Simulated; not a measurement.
# Si₂BH₇: single points with varied inputs

How do the results and run time of Si₂BH₇ respond when the settings are drawn wide?

Method: the settings change from run to run; program: unnamed code, Gaussian basis.

1 further run of the same task is left out (it didn't finish).

## Step 1: The geometry

The geometry comes from an earlier relaxation with PBE0-D4 in a triple-zeta def2 set; it is a stationary point, not always the lowest conformer.

10 atoms, charge 0, spin multiplicity 1.

Atoms are counted from 1 here; the program's logs count them from 0.

Bond lengths: B1–Si2 1.988 Å, B1–H4 1.195 Å, B1–H5 1.195 Å, Si2–Si3 2.356 Å, Si2–H6 1.490 Å, Si2–H7 1.490 Å, Si3–H8 1.487 Å, Si3–H9 1.487 Å, Si3–H10 1.488 Å. Angles: Si2–B1–H4 120.9°, Si2–B1–H5 120.8°, H4–B1–H5 118.0°, B1–Si2–Si3 102.8°, B1–Si2–H6 114.8°, B1–Si2–H7 114.9°, Si3–Si2–H6 107.3°, Si3–Si2–H7 107.3°, H6–Si2–H7 109.1°, Si2–Si3–H8 110.4°, Si2–Si3–H9 110.5°, Si2–Si3–H10 110.0°, H8–Si3–H9 108.5°, H8–Si3–H10 108.7°, H9–Si3–H10 108.7°.

## Step 2: PBEsol/pcseg-2

Set apart from the defaults: atoms shaken by 0.15 Å, D3(BJ) with three-body dispersion, high accuracy.

Input file in.yaml:

```yaml
crystal:
  periodic: [false, false, false]
  atoms:
    - {symbol: B, position_ang: [-1.660565, 0.620787, -0.824932]}
    - {symbol: Si, position_ang: [0.508150, 0.694063, -0.351451]}
    - {symbol: Si, position_ang: [0.736133, -0.773804, 0.653383]}
    - {symbol: H, position_ang: [-1.621063, -0.254110, -1.685390]}
    - {symbol: H, position_ang: [-2.522273, 1.220394, -0.152283]}
    - {symbol: H, position_ang: [0.747105, 1.975789, 0.362847]}
    - {symbol: H, position_ang: [1.145595, 0.815290, -1.750098]}
    - {symbol: H, position_ang: [0.812026, -2.270404, 0.059522]}
    - {symbol: H, position_ang: [-0.014235, -0.742638, 2.329421]}
    - {symbol: H, position_ang: [2.152135, -0.675377, 1.322246]}
basis:
  gaussian: {orbitals: pcseg-2}
hamiltonian: {xc: {name: PBEsol}, dispersion: d3bjatm}
accuracy: high
output: {forces: true}
```

Started as:

```
$ dft run in.yaml --threads 2 --pin off --events-out ev --progress --plain --max-ram 4352MiB
```

The log of the run (excerpt; [...] marks lines left out):

```text
Functional definition: PBEsol
  name "PBEsol"
  cite "Perdew et al., Phys. Rev. Lett. 100, 136406 (2008) doi:10.1103/PhysRevLett.100.136406"
  cite "Perdew, Burke & Ernzerhof, Phys. Rev. Lett. 77, 3865 (1996) doi:10.1103/PhysRevLett.77.3865"
  parent pbesol
[...]
3559 factors; integrals over basis functions are off by at most 1.5e-8 eV
[...]
mean field -16497.02268577 eV, -606.2544016185 hartree, gradient 2.5e-8 eV, S^2 0.000000; 0 other end points of the search recorded, 0 dependent functions left out
[...]
reference -16497.02269071 eV, -606.2544018000 hartree; 20, 20 occupied and 176, 176 virtual orbitals, 3559 factors
Total energy: -16497.11964717 eV, -606.2579648843 hartree
Atom 0 at    -1.660565     0.620787    -0.824932 Å, force     1.925077    -0.181441     0.686299 eV/Å
Atom 1 at     0.508150     0.694063    -0.351451 Å, force    -4.144427    13.186924    -9.689872 eV/Å
Atom 2 at     0.736133    -0.773804     0.653383 Å, force     2.871770   -13.852360    11.340384 eV/Å
Atom 3 at    -1.621063    -0.254110    -1.685390 Å, force    -0.977125     0.436999     0.196170 eV/Å
Atom 4 at    -2.522273     1.220394    -0.152283 Å, force     0.461587    -0.587635    -0.827723 eV/Å
Atom 5 at     0.747105     1.975789     0.362847 Å, force     0.258783     0.104703     0.278112 eV/Å
Atom 6 at     1.145595     0.815290    -1.750098 Å, force    -0.105530    -0.247312     0.550313 eV/Å
Atom 7 at     0.812026    -2.270404     0.059522 Å, force    -0.420144     1.364661     0.469605 eV/Å
Atom 8 at    -0.014235    -0.742638     2.329421 Å, force     0.602617    -0.073944    -2.558915 eV/Å
Atom 9 at     2.152135    -0.675377     1.322246 Å, force    -0.472608    -0.150595    -0.444373 eV/Å
Dipole moment:    -0.098769     0.070276    -0.169512 e Å
```

Wall time 18 s (2 threads of Arm Neoverse V1, shared host); peak memory 0.89 GiB.

Largest force 18.131 eV/Å, dipole 1.00 D.

## Step 3: PBE/aug-cc-pVTZ

This run has the search for lower states set to full.

Input file in.yaml:

```yaml
crystal:
  periodic: [false, false, false]
  atoms:
    - {symbol: B, position_ang: [-1.625591, 0.490499, -0.832325]}
    - {symbol: Si, position_ang: [0.300285, 0.844917, -0.486932]}
    - {symbol: Si, position_ang: [0.919375, -0.945447, 0.913828]}
    - {symbol: H, position_ang: [-1.968379, -0.220280, -1.730242]}
    - {symbol: H, position_ang: [-2.466670, 0.897777, -0.086815]}
    - {symbol: H, position_ang: [0.579811, 2.105142, 0.256397]}
    - {symbol: H, position_ang: [1.174161, 0.785802, -1.691732]}
    - {symbol: H, position_ang: [0.730395, -2.242698, 0.211173]}
    - {symbol: H, position_ang: [0.089681, -0.950975, 2.148349]}
    - {symbol: H, position_ang: [2.349933, -0.816036, 1.301300]}
basis:
  gaussian: {orbitals: aug-cc-pVTZ}
hamiltonian: {xc: {name: PBE}}
scf: {lower_state_search: full}
output: {forces: true}
```

Same command.

The log of the run (excerpt; [...] marks lines left out):

```text
Functional definition: PBE
  name "PBE"
  cite "Perdew, Burke & Ernzerhof, Phys. Rev. Lett. 77, 3865 (1996) doi:10.1103/PhysRevLett.77.3865"
  parent pbe
[...]
1351 factors; their error is unknown
[...]
mean field -16535.22636235 eV, -607.6583608374 hartree, gradient 8.6e-6 eV, S^2 0.000000; 0 other end points of the search recorded, 0 dependent functions left out
[...]
reference -16535.22644153 eV, -607.6583637472 hartree; 20, 20 occupied and 287, 287 virtual orbitals, 1351 factors
Total energy: -16535.22644153 eV, -607.6583637472 hartree
Atom 0 at    -1.625591     0.490499    -0.832325 Å, force     0.070818     0.006607     0.017444 eV/Å
Atom 1 at     0.300285     0.844917    -0.486932 Å, force    -0.195933     0.019777    -0.071780 eV/Å
Atom 2 at     0.919375    -0.945447     0.913828 Å, force    -0.031098     0.017280    -0.021747 eV/Å
Atom 3 at    -1.968379    -0.220280    -1.730242 Å, force    -0.032686    -0.074844    -0.093832 eV/Å
Atom 4 at    -2.466670     0.897777    -0.086815 Å, force    -0.085717     0.042290     0.078736 eV/Å
Atom 5 at     0.579811     2.105142     0.256397 Å, force     0.059676     0.158840     0.114980 eV/Å
Atom 6 at     1.174161     0.785802    -1.691732 Å, force     0.140756    -0.019506    -0.148780 eV/Å
Atom 7 at     0.730395    -2.242698     0.211173 Å, force    -0.020203    -0.168665    -0.088106 eV/Å
Atom 8 at     0.089681    -0.950975     2.148349 Å, force    -0.101047    -0.001804     0.162259 eV/Å
Atom 9 at     2.349933    -0.816036     1.301300 Å, force     0.195433     0.020025     0.050825 eV/Å
Dipole moment:     0.012415     0.010150    -0.003302 e Å
```

It took 7.5 s on 2 threads of Arm Neoverse V1, shared host.

Largest force 0.210 eV/Å, dipole 0.08 D.

## Step 4: HSE06/6-31G*

Options: unrestricted orbitals, D3(BJ) with three-body dispersion, relativity set to scalar.

Edit in.yaml of step 3 so:

```diff
@@ -14,5 +14,5 @@
 basis:
-  gaussian: {orbitals: aug-cc-pVTZ}
-hamiltonian: {xc: {name: PBE}}
-scf: {lower_state_search: full}
+  gaussian: {orbitals: "6-31G*"}
+magnetization: {spin_polarized: true, initial_magnetization: 0}
+hamiltonian: {xc: {name: HSE06}, dispersion: d3bjatm, pseudopotentials: {relativity: scalar}}
 output: {forces: true}
```

Same command.

The log of the run (excerpt; [...] marks lines left out):

```text
Functional definition: HSE06
  name "HSE06"
  cite "Heyd, Scuseria & Ernzerhof, J. Chem. Phys. 118, 8207 (2003) doi:10.1063/1.1564060"
  cite "Krukau, Vydrov, Izmaylov & Scuseria, J. Chem. Phys. 125, 224106 (2006) doi:10.1063/1.2404663"
  cite "Heyd & Scuseria, J. Chem. Phys. 120, 7274 (2004) doi:10.1063/1.1668634"
  cite "Ernzerhof & Perdew, J. Chem. Phys. 109, 3313 (1998) doi:10.1063/1.476928"
  cite "Perdew, Burke & Ernzerhof, Phys. Rev. Lett. 77, 3865 (1996) doi:10.1103/PhysRevLett.77.3865"
  parent pbe
[...]
  # The whole range is PBE's own exchange, as in plane waves. The composition of these papers is wPBEh.
[...]
695 factors; integrals over basis functions are off by at most 7.7e-4 eV
123 factors; integrals over basis functions are off by at most 3.7e-7 eV
[...]
Relativity: scalar
Atom 0 at    -1.625591     0.490499    -0.832325 Å, force    -0.036099     0.018870    -0.022738 eV/Å
Atom 1 at     0.300285     0.844917    -0.486932 Å, force     0.030841    -0.048808     0.043611 eV/Å
Atom 2 at     0.919375    -0.945447     0.913828 Å, force     0.001701     0.080933    -0.054647 eV/Å
Atom 3 at    -1.968379    -0.220280    -1.730242 Å, force    -0.028539    -0.038159    -0.040642 eV/Å
Atom 4 at    -2.466670     0.897777    -0.086815 Å, force    -0.051735     0.011521     0.032814 eV/Å
Atom 5 at     0.579811     2.105142     0.256397 Å, force     0.024445     0.041757     0.015028 eV/Å
Atom 6 at     1.174161     0.785802    -1.691732 Å, force     0.039349     0.010490    -0.031429 eV/Å
Atom 7 at     0.730395    -2.242698     0.211173 Å, force    -0.003660    -0.048875    -0.009256 eV/Å
Atom 8 at     0.089681    -0.950975     2.148349 Å, force    -0.019956    -0.012870     0.043651 eV/Å
Atom 9 at     2.349933    -0.816036     1.301300 Å, force     0.043653    -0.014861     0.023609 eV/Å
Dipole moment:    -0.033793     0.014911    -0.020519 e Å
```

It took 2.6 s on 2 threads of Arm Neoverse V1, shared host.

Largest force 0.098 eV/Å, dipole 0.20 D, ⟨S²⟩ 0.000.

## Step 5: RPA/cc-pVDZ

This run has charge -1, multiplicity 2, restricted open-shell orbitals, high accuracy.

Edit in.yaml of step 4 so:

```diff
@@ -14,5 +14,7 @@
 basis:
-  gaussian: {orbitals: "6-31G*"}
-magnetization: {spin_polarized: true, initial_magnetization: 0}
-hamiltonian: {xc: {name: HSE06}, dispersion: d3bjatm, pseudopotentials: {relativity: scalar}}
-output: {forces: true}
+  gaussian: {orbitals: cc-pVDZ}
+total_charge: -1
+magnetization: {spin_polarized: false, initial_magnetization: 1}
+hamiltonian: {xc: {name: PBE0}}
+correlation: {method: rpa}
+accuracy: high
```

Same command.

The log of the run (excerpt; [...] marks lines left out):

```text
Functional definition: PBE0
  name "PBE0"
  cite "Adamo & Barone, J. Chem. Phys. 110, 6158 (1999) doi:10.1063/1.478522"
  cite "Perdew, Burke & Ernzerhof, Phys. Rev. Lett. 77, 3865 (1996) doi:10.1103/PhysRevLett.77.3865"
  parent pbe
[...]
2025 factors; integrals over basis functions are off by at most 3.9e-9 eV
[...]
mean field -16536.82929250 eV, -607.7172674338 hartree, gradient 2.9e-8 eV, S^2 0.750000; 0 other end points of the search recorded, 0 dependent functions left out
[...]
11 core orbitals not correlated: weight in the atoms' cores, before any rotation towards them, 1.000 or more for the frozen orbitals, at most 0.000 for the correlated occupied ones
reference -16505.02184346 eV, -606.5483652415 hartree; 10, 9 occupied and 64, 65 virtual orbitals, 2025 factors
Total energy: -16520.23673777 eV, -607.1075022943 hartree
```

It took 12 s on 2 threads of Arm Neoverse V1, shared host.

[end of part 1 of 2]
